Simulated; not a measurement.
In plane-wave PAW r²SCAN, Li2O in the anti-fluorite structure (Fm-3m) relaxes to a = 4.573 Å. O has 8 nearest neighbours from 1.98 Å (cubic); Li has 4 nearest neighbours from 1.98 Å (tetrahedral). Its formation energy from the elements is -1.97 eV/atom, with no fitted shifts.

It is gapped at this level: 5.77 eV (indirect). The valence maximum lies at Γ and the conduction minimum at X (3 equivalent valleys). The screened hybrid HSE06 puts the gap at 6.65 eV. Electrons at the band edge weigh 0.43, 0.43, 0.81 mₑ (principal values).

The bulk modulus is 87.1 GPa. Bader charges are O -1.73, Li +0.87 e.

Measured, for comparison: gap (eV) 8.00 [temperature not stated; as given in arXiv:1807.05623] against 5.77; HSE06 6.65; a (Å) 4.573 [0 K or low temperature; as given in Alok Shukla, Michael Dolg, Peter Fulde et al., The Journal of Chemical Physics (1998), arXiv:cond-mat/9803380] against 4.573; B₀ (GPa) 89.0 [0 K or low temperature; as given in Alok Shukla, Michael Dolg, Peter Fulde et al., The Journal of Chemical Physics (1998), arXiv:cond-mat/9803380] against 87.1. The calculation is for a static lattice.

Symmetry was held in the r²SCAN relaxation. The references are the lowest solids computed at this level, not always the standard phases (solids in place of the gases).

Potentials: the later of the program's two PAW sets.
